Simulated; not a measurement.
**How well does each level of theory give the work function of the (110) face of fcc Ag?**

Reference value: 4.1 ± 0.1 eV (measured, temperature not stated, our sources range from 4.10 to 4.25; as tabulated in Patra et al. (2017), arXiv:1702.08515).

```json
[
 {"level (code)": "LDA", "value (eV)": "___"},
 {"level (code)": "PBE", "value (eV)": "4.20"},
 {"level (code)": "PBEsol", "value (eV)": "4.32"},
 {"level (code)": "r²SCAN", "value (eV)": "4.14"},
 {"level (code)": "HSE06", "value (eV)": "4.07"}
]
```

Question: Some entries are withheld; supply them.

Answer: 
- LDA, value (eV): 4.63

Differences against the reference: LDA +0.53 eV, PBE +0.10 eV, PBEsol +0.22 eV, r²SCAN +0.040 eV, HSE06 -0.030 eV.

Once the reference is moved by up to 0.15 eV (a margin picked here for doubts on the reference and the settings, and for temperature and zero-point motion) and values within 0.033 eV count as equal, the nearest can be HSE06 (-0.030 eV), r²SCAN (+0.040 eV), PBE (+0.10 eV) or PBEsol (+0.22 eV). Of all five levels, LDA (+0.53 eV) misses by most. Within the reference's own bar: PBE, r²SCAN, HSE06.

Computed faces are unreconstructed. HSE06: exact exchange on metals is sensitive to the k mesh and can open a false gap. HSE06: the run warned that the count of filled bands differs between k points. Values are at the level's own equilibrium cell; HSE06 at the r²SCAN cell and on a thinner slab (8 atomic layers against 12 for the others), which can itself shift the work function somewhat. The program's density-functional and Hartree–Fock values are scalar-relativistic unless marked +SOC, with PAW data made under PBE.

Differences are worked out from the printed values.
